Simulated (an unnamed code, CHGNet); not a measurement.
**Anti-La2O3-type Mg₃Sb₂, lattice parameter a**

Reference value: 4.562 Å (measured, 299 K, no zero-point or thermal correction; as tabulated in arXiv:1807.00599).

| level (code) | value (Å) | difference (%) |
|---|---|---|
| CHGNet 0.3.0 (CHGNet) | 4.611 | +1.07 |
| CHGNet-r²SCAN (CHGNet) | 4.567 | +0.11 |
| LDA (unnamed code) | 4.499 | -1.38 |
| PBE (unnamed code) | 4.595 | +0.72 |
| PBE+SOC (unnamed code) | 4.596 | +0.75 |
| PBEsol (unnamed code) | 4.550 | -0.26 |
| PBE-D3(BJ) (unnamed code) | 4.520 | -0.92 |
| PBE-D4 (unnamed code) | 4.536 | -0.57 |
| rVV10 (unnamed code) | 4.604 | +0.92 |
| r²SCAN (unnamed code) | 4.567 | +0.11 |
| HSE06 (unnamed code) | 4.568 | +0.13 |
| PBE0 (unnamed code) | 4.567 | +0.11 |

The reference is not for a static lattice or low temperature, so close values are not ranked against it. Off by more than 1.25 % (a bound picked here): LDA (-1.38 %).

The reference has no zero-point or thermal correction, while the calculations are for a static lattice, so the differences are not the levels' errors alone. A static lattice is as a rule a little smaller than the measured one.  Cutoffs and k meshes differ between the levels. The unnamed code's density-functional and Hartree–Fock values are scalar-relativistic unless marked +SOC, with PAW data made under PBE.

Machine-learned potentials (CHGNet 0.3.0, CHGNet-r²SCAN) are trained on DFT data, which may include these solids.

Differences are worked out from the printed values.

The unnamed code is a quantum-chemistry and plane-wave program.
